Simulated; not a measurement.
Results of PBEsol (PAW) for rock-salt EuTe.

Numerical settings: plane-wave cutoff 520 eV, 14×14×14 k mesh, Fermi–Dirac smearing 0.05 eV, spin-polarised with parallel moments, scalar-relativistic PAW data made under PBE.

Energies at three volumes about the minimum:

```csv
V (Å³/atom),E − E_lowest (meV/atom)
31.929,1.66
32.581,0.00
33.232,1.48
```

### Question
Fit a parabola by hand: where is the minimum, and what is the bulk modulus?

### Answer
Slopes: (0.00 − 1.66)/(32.581 − 31.929) = -2.546 and (1.48 − 0.00)/(33.232 − 32.581) = 2.273 meV/Å³. Curvature E″ = 2 × (2.273 − (-2.546))/(33.232 − 31.929) = 7.397 meV/Å⁶. From the middle of the first interval, the slope vanishes at V0 = 32.2550 − (-2.546)/7.397 = 32.599 Å³/atom. B = V0 E″ = 32.599 × 7.397 meV/Å³ × 0.1602 GPa per meV/Å³ = 38.6 GPa. The full Birch–Murnaghan fit to all volumes gives V0 = 32.588 Å³/atom and B0 = 38.6 GPa.

Measured, for comparison: equilibrium volume per atom 35.90 Å³/atom (temperature not stated, no zero-point or thermal correction; as tabulated in Söllinger et al. (2010), arXiv:0907.3836). Computed less measured: equilibrium volume per atom -9.2 %. The computed state is a ferromagnetic metal with 4f bands at the Fermi level, whereas real EuTe is an antiferromagnetic semiconductor, so the volume and bulk modulus above belong to a wrong electronic state.

Note: the parallel order was assumed, not searched for or taken from measurement; the 4f shell is treated without U or exact exchange, which leaves its levels too high here; the volume lies 9 % below that of the published cell.

The program is a quantum-chemistry and plane-wave code.
